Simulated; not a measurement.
Ladder of methods for the formation enthalpy of litharge PbO

Reference value: -1.137 eV/atom (measured, 298 K, no zero-point or thermal correction; as tabulated in Friedrich et al. (2018), arXiv:1811.08952).

| level (code) | value (eV/atom) | difference (eV/atom) |
|---|---|---|
| LDA | -1.288 | -0.151 |
| PBE | -1.094 | +0.043 |
| PBE-D4 | -1.143 | -0.006 |
| r²SCAN | -1.247 | -0.110 |
| PBE0 | -1.077 | +0.060 |

Nearest, and too close to rank with a margin of 0.030 eV/atom (twice that across the reference) picked here for doubts on the reference and the settings, and for temperature and zero-point motion: PBE-D4 (-0.006 eV/atom), PBE (+0.043 eV/atom), PBE0 (+0.060 eV/atom). Farthest off: LDA (-0.151 eV/atom). Within 0.1 eV/atom: PBE, PBE-D4, PBE0. The least costly first-principles kind among them: DFT without exact exchange (PBE, PBE-D4).

The measured value isn't corrected to a static lattice, so vibrations enter the comparison.  Density-functional levels without +SOC have no spin–orbit coupling, which shifts binding energies of heavy elements. LDA, PBE, r²SCAN, PBE0: the cell comes from a level without a dispersion term, which matters for the spacing of layers, chains or molecules. PBE-D4: a distance in the relaxed geometry lies near a switch of the dispersion term, which can move the cell. PBE0: hybrids on metals are sensitive to the k mesh and can open a false gap. Values are at the level's own relaxed cell; PBE0 at the r²SCAN cell. The program's density-functional and Hartree–Fock values are scalar-relativistic unless marked +SOC, with PAW data made under PBE.

Differences are worked out from the printed values.

The program is an electronic-structure code.
